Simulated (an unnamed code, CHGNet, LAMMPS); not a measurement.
# Vacancy formation energy of bcc Li: levels of theory against measurement

Reference value: 0.4 eV (measured, not corrected to a static lattice, monovacancy; as tabulated in Riffe and Christensen (2024), arXiv:2406.09527).

```csv
level (code),value (eV)
MEAM library.meam-Li (LAMMPS),0.33
CHGNet 0.3.0,0.31
CHGNet-r²SCAN,0.18
PBE (unnamed code),___
r²SCAN (unnamed code),0.56
HSE06 (unnamed code),0.56
```

Task: What belongs in the gaps?

Result: 
- PBE (unnamed code), value (eV): 0.52

Differences against the reference: MEAM library.meam-Li -0.070 eV, CHGNet 0.3.0 -0.090 eV, CHGNet-r²SCAN -0.22 eV, PBE +0.12 eV, r²SCAN +0.16 eV, HSE06 +0.16 eV.

Leaving aside MEAM library.meam-Li (such potentials are often fitted to it), HSE06 (doubt noted below): Any of these levels can be the nearest once the reference is moved by up to 0.20 eV (a margin picked here for doubts on the reference and the settings, and for temperature and zero-point motion) and values within 0.033 eV count as equal.

Sites in the supercell: MEAM library.meam-Li 128, CHGNet 0.3.0 128, CHGNet-r²SCAN 128, PBE 54, r²SCAN 54, HSE06 54. HSE06: the k mesh is coarse. HSE06: exact exchange on metals is sensitive to the k mesh and can open a false gap. Each level is taken at its own relaxed cell. The unnamed code's density-functional and Hartree–Fock values are scalar-relativistic unless marked +SOC, with PAW data made under PBE.

Empirical potentials (MEAM library.meam-Li) are fitted to chosen data: where that held the value shown, agreement is built in, and what lay outside the fit can be far off. Machine-learned potentials (CHGNet 0.3.0, CHGNet-r²SCAN) are trained on DFT data: a solid inside that data is no test of them.

Differences are worked out from the printed values.
